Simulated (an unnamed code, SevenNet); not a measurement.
How well does each level of theory give the enthalpy of formation of zinc-blende AlAs?

Reference value: -0.61 eV/atom (measured, 298 K, no zero-point or thermal correction; as tabulated in Zhang et al. (2018), doi:10.1038/s41524-018-0065-z).

### Question
Which of these levels comes closest to the reference?
A) LDA (unnamed code)
B) PBE-D4 (unnamed code)
C) HSE06 (unnamed code)
D) SevenNet-0 (SevenNet)

### Answer
C, HSE06 (unnamed code)

| level (code) | value (eV/atom) | difference (eV/atom) |
|---|---|---|
| SevenNet-0 (SevenNet) | -0.497 | +0.113 |
| LDA (unnamed code) | -0.470 | +0.140 |
| PBE-D4 (unnamed code) | -0.419 | +0.191 |
| HSE06 (unnamed code) | -0.610 | 0.000 |

The best agreement in this table is that of HSE06 (0.000 eV/atom). PBE-D4 (+0.191 eV/atom) misses by most. Of these only HSE06 lands within 0.05 eV/atom.

The measured value isn't corrected to a static lattice, so vibrations enter the comparison.  HSE06: hybrids on metals are sensitive to the k mesh and can open a false gap. Each level is taken at its own relaxed cell. The unnamed code's density-functional and Hartree–Fock values are scalar-relativistic unless marked +SOC, with PAW data made under PBE.

Machine-learned potentials (SevenNet-0) are trained on DFT data, which may include these solids.

Differences are worked out from the printed values.
